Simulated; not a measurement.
A calculation on fcc Ir returned lattice constant a 3.873 Å, bulk modulus 340 GPa.

For reference: lattice constant a 3.831 Å (measured, static lattice: zero-point anharmonic expansion removed; as tabulated in Mejia-Rodriguez and Trickey (2018), arXiv:1807.09216); bulk modulus 365 GPa (measured, corrected for temperature and zero-point phonon effects; as tabulated in Levämäki et al. (2014), arXiv:1402.3671).

Q: Which level of theory produced these numbers?
A. LDA
B. PBE0
C. PBEsol
D. PBE+SOC

A: D, PBE+SOC

The others give: PBEsol 3.830 Å, 386 GPa; LDA 3.811 Å, 405 GPa; PBE0 3.826 Å, 397 GPa.

Unless a cell is named, each level is at its own relaxed cell (LDA 13.84, PBE+SOC 14.53, PBE0 14.00, PBEsol 14.05 Å³/atom).

The program's density-functional and Hartree–Fock values are scalar-relativistic unless marked +SOC, with PAW data made under PBE.
